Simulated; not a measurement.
# The cluster Au₂Cl₂: single points with varied inputs

Aim: run the cluster Au₂Cl₂ under a spread of inputs, and see what each costs and gives.

Computed with an electronic-structure code, Gaussian basis. Level: the settings change from run to run.

1 further run of the same task is left out (set aside as unsound or not needed). Runs told in other sessions of the task aren't counted.

### 1 The geometry

The structure was relaxed beforehand with PBE0-D4/def2-SVP. Au takes a core potential in def2 sets; no spin-orbit term is included.

4 atoms, charge 0, spin multiplicity 1.

Atoms are counted from 1 here; the program's logs count them from 0.

Bond lengths: Au1–Cl3 2.525 Å, Au1–Cl4 2.524 Å, Au2–Cl3 2.524 Å, Au2–Cl4 2.524 Å. Angles: Cl3–Au1–Cl4 113.0°, Cl3–Au2–Cl4 113.0°, Au1–Cl3–Au2 67.0°, Au1–Cl4–Au2 67.0°.

### 2 HSE06/def2-mTZVP

Contents of in.yaml:

```yaml
crystal:
  periodic: [false, false, false]
  atoms:
    - {symbol: Au, position_ang: [0.234147, 1.372978, -0.039219]}
    - {symbol: Au, position_ang: [-0.234251, -1.372821, 0.039757]}
    - {symbol: Cl, position_ang: [2.072539, -0.356537, -0.094624]}
    - {symbol: Cl, position_ang: [-2.072435, 0.356379, 0.094076]}
basis:
  gaussian: {orbitals: def2-mTZVP}
hamiltonian: {xc: {name: HSE06}}
```

The run is started by

```
$ dft run in.yaml --threads 4 --pin off --events-out ev --progress --plain --max-ram 3916MiB
```

What it wrote:

```text
Functional definition: HSE06
  name "HSE06"
  cite "Heyd, Scuseria & Ernzerhof, J. Chem. Phys. 118, 8207 (2003) doi:10.1063/1.1564060"
  cite "Krukau, Vydrov, Izmaylov & Scuseria, J. Chem. Phys. 125, 224106 (2006) doi:10.1063/1.2404663"
  cite "Heyd & Scuseria, J. Chem. Phys. 120, 7274 (2004) doi:10.1063/1.1668634"
  cite "Ernzerhof & Perdew, J. Chem. Phys. 109, 3313 (1998) doi:10.1063/1.476928"
  cite "Perdew, Burke & Ernzerhof, Phys. Rev. Lett. 77, 3865 (1996) doi:10.1103/PhysRevLett.77.3865"
  parent pbe
  parameter a = 0.25
  parameter omega = 0.11/bohr
  # The whole range is PBE's own exchange, as in plane waves. The composition of these papers is wPBEh.
  exchange = pbe_x - a*pbe_x_sr(omega) + a*exact_x_sr(omega)
  correlation = pbe_c
1228 factors; integrals over basis functions are off by at most 2.5e-4 eV
80 factors; integrals over basis functions are off by at most 7.1e-6 eV
mean field evaluation 1: about -32423.7770 eV, gradient 2.6e1 eV
mean field evaluation 2: about -32423.0450 eV, gradient 3.4e1 eV
mean field evaluation 4: about -32425.0252 eV, gradient 1.2e0 eV
mean field evaluation 8: about -32425.2425 eV, gradient 3.0e-2 eV
mean field evaluation 16: about -32425.2425 eV, gradient 4.1e-6 eV
mean field -32425.24245995 eV, -1191.6056817845 hartree, gradient 4.4e-6 eV, S^2 0.000000; 0 other end points of the search recorded, 0 dependent functions left out
reference -32425.24250557 eV, -1191.6056834611 hartree; 36, 36 occupied and 80, 80 virtual orbitals, 1228 factors
Total energy: -32425.24250557 eV, -1191.6056834611 hartree
```

Wall time 1.6 s (4 threads of Arm Neoverse V2, shared host).

### 3 rPW86-PBE/def2-SVPD


Contents of in.yaml:

```yaml
crystal:
  periodic: [false, false, false]
  atoms:
    - {symbol: Au, position_ang: [0.121958, 1.363131, -0.023811]}
    - {symbol: Au, position_ang: [-0.166573, -1.381561, 0.049570]}
    - {symbol: Cl, position_ang: [2.043862, -0.326059, -0.075708]}
    - {symbol: Cl, position_ang: [-2.048998, 0.376913, 0.088748]}
basis:
  gaussian: {orbitals: def2-SVPD}
hamiltonian: {xc: {name: rPW86-PBE}}
output: {forces: true}
```

Launched as before.

What it wrote, shortened:

```text
Functional definition: rPW86-PBE
  name "rPW86-PBE"
  cite "Murray, Lee & Langreth, J. Chem. Theory Comput. 5, 2754 (2009) doi:10.1021/ct900365q"
  cite "Perdew, Burke & Ernzerhof, Phys. Rev. Lett. 77, 3865 (1996) doi:10.1103/PhysRevLett.77.3865"
  parent pbe
[...]
1206 factors; their error is unknown
[...]
mean field -32457.39762328 eV, -1192.7873622413 hartree, gradient 4.5e-5 eV, S^2 0.000000; 0 other end points of the search recorded, 0 dependent functions left out
[...]
reference -32457.39772780 eV, -1192.7873660822 hartree; 36, 36 occupied and 88, 88 virtual orbitals, 1206 factors
Total energy: -32457.39772780 eV, -1192.7873660822 hartree
Atom 0 at     0.121958     1.363131    -0.023811 Å, force     0.600807     0.876926    -0.045416 eV/Å
Atom 1 at    -0.166573    -1.381561     0.049570 Å, force    -0.249902    -0.739373     0.027065 eV/Å
Atom 2 at     2.043862    -0.326059    -0.075708 Å, force     0.948999    -0.035941    -0.040621 eV/Å
Atom 3 at    -2.048998     0.376913     0.088748 Å, force    -1.299904    -0.101612     0.058972 eV/Å
Dipole moment:    -0.026449    -0.040942     0.003965 e Å
```

It took 3.5 s on 4 threads of Arm Neoverse V2, shared host.

Largest force 1.305 eV/Å, dipole 0.23 D.

### 4 r2SCAN0/def2-TZVP

This run has charge -1, multiplicity 2, density fitting with def2-universal-jkfit, finite nuclei.

Contents of in.yaml:

```yaml
crystal:
  periodic: [false, false, false]
  atoms:
    - {symbol: Au, position_ang: [0.234147, 1.372978, -0.039219]}
    - {symbol: Au, position_ang: [-0.234251, -1.372821, 0.039757]}
    - {symbol: Cl, position_ang: [2.072539, -0.356537, -0.094624]}
    - {symbol: Cl, position_ang: [-2.072435, 0.356379, 0.094076]}
basis:
  gaussian: {orbitals: def2-TZVP, fitting: {mean_field: def2-universal-jkfit}, nuclear_model: gaussian}
total_charge: -1
magnetization: {spin_polarized: true, initial_magnetization: 1}
hamiltonian: {xc: {name: r2SCAN0}}
scf: {omitted_lower_state_checks: [starts]}
output: {forces: true}
```

The command is unchanged.

What it wrote, shortened:

```text
Functional definition: r2SCAN0
  name "r2SCAN0"
  cite "Bursch, Neugebauer, Ehlert & Grimme, J. Chem. Phys. 156, 134105 (2022) doi:10.1063/5.0086040"
  cite "Furness, Kaplan, Ning, Perdew & Sun, J. Phys. Chem. Lett. 11, 8208 (2020) doi:10.1021/acs.jpclett.0c02405"
  cite "Furness, Kaplan, Ning, Perdew & Sun, J. Phys. Chem. Lett. 11, 9248 (2020) doi:10.1021/acs.jpclett.0c03077"
  parent r2scan
[...]
750 factors; integrals over basis functions are off by at most 3.0e-1 eV
[...]
mean field -32434.63953439 eV, -1191.9510179007 hartree, gradient 2.1e-5 eV, S^2 0.766604; 0 other end points of the search recorded, 0 dependent functions left out
[...]
reference -32434.63954915 eV, -1191.9510184429 hartree; 37, 36 occupied and 117, 118 virtual orbitals, 750 factors
Total energy: -32434.63954915 eV, -1191.9510184429 hartree
Atom 0 at     0.234147     1.372978    -0.039219 Å, force     0.060804     0.351657    -0.010229 eV/Å
Atom 1 at    -0.234251    -1.372821     0.039757 Å, force    -0.058876    -0.348092     0.009912 eV/Å
Atom 2 at     2.072539    -0.356537    -0.094624 Å, force     0.363949    -0.064442    -0.016456 eV/Å
Atom 3 at    -2.072435     0.356379     0.094076 Å, force    -0.365878     0.060878     0.016773 eV/Å
Dipole moment:    -0.000569    -0.001379     0.000239 e Å
Checks for a lower state left out: starts
```

Run time: 7.5 s. Hardware: 4 threads of Arm Neoverse V2, shared host.

Largest force 0.371 eV/Å, ⟨S²⟩ 0.767.

### 5 SPW92/def2-SVP

Set apart from the defaults: multiplicity 3, restricted open-shell orbitals.

Contents of in.yaml:

```yaml
crystal:
  periodic: [false, false, false]
  atoms:
    - {symbol: Au, position_ang: [0.234147, 1.372978, -0.039219]}
    - {symbol: Au, position_ang: [-0.234251, -1.372821, 0.039757]}
    - {symbol: Cl, position_ang: [2.072539, -0.356537, -0.094624]}
    - {symbol: Cl, position_ang: [-2.072435, 0.356379, 0.094076]}
basis:
  gaussian: {orbitals: def2-SVP}
magnetization: {spin_polarized: false, initial_magnetization: 2}
hamiltonian: {xc: {name: SPW92}}
output: {forces: true}
```

Launched as before.

What it wrote, shortened:

```text
Functional definition: SPW92
  name "SPW92"
  cite "Dirac, Proc. Camb. Phil. Soc. 26, 376 (1930) doi:10.1017/S0305004100016108"
  cite "Slater, Phys. Rev. 81, 385 (1951) doi:10.1103/PhysRev.81.385"
  cite "Perdew & Wang, Phys. Rev. B 45, 13244 (1992) doi:10.1103/PhysRevB.45.13244"
[...]
1030 factors; their error is unknown
[...]
mean field -32332.70036893 eV, -1188.2048226666 hartree, gradient 1.3e-5 eV, S^2 2.000000; 12 other end points of the search recorded, 0 dependent functions left out
[...]
reference -32332.70040588 eV, -1188.2048240246 hartree; 37, 35 occupied and 63, 65 virtual orbitals, 1030 factors
Total energy: -32332.70040588 eV, -1188.2048240246 hartree
Atom 0 at     0.234147     1.372978    -0.039219 Å, force     0.066836     0.385333    -0.011259 eV/Å
Atom 1 at    -0.234251    -1.372821     0.039757 Å, force    -0.064892    -0.384705     0.010907 eV/Å
Atom 2 at     2.072539    -0.356537    -0.094624 Å, force    -0.677283     0.116131     0.030962 eV/Å
Atom 3 at    -2.072435     0.356379     0.094076 Å, force     0.675339    -0.116759    -0.030611 eV/Å
Dipole moment:    -0.000158    -0.000239     0.000085 e Å
```

It took 5.5 s on 4 threads of Arm Neoverse V2, shared host.

Largest force 0.688 eV/Å, dipole 0.00 D.

### 6 All runs side by side

| level | charge | multiplicity | geometry | functions | energy (eV) | time |
| --- | --- | --- | --- | --- | --- | --- |
| HSE06/def2-mTZVP | 0 | 1 | relaxed | 116 | -32425.243 | 1.6 s |
| rPW86-PBE/def2-SVPD | 0 | 1 | shaken | 124 | -32457.398 | 3.5 s |
| r2SCAN0/def2-TZVP | -1 | 2 | relaxed | 154 | -32434.640 | 7.5 s |
| SPW92/def2-SVP | 0 | 3 | relaxed | 100 | -32332.700 | 5.5 s |

### 7 What came out

| quantity | value |
| --- | --- |
| runs | 4 |
| quickest | HSE06/def2-mTZVP, 1.6 s |
| slowest | r2SCAN0/def2-TZVP, 7.5 s |

In words: The runs differ in state or geometry as well as level, so their energies can't be set against each other. Run time spans a factor of 5, from HSE06/def2-mTZVP to r2SCAN0/def2-TZVP. The jobs differ in tasks and options as well as level.
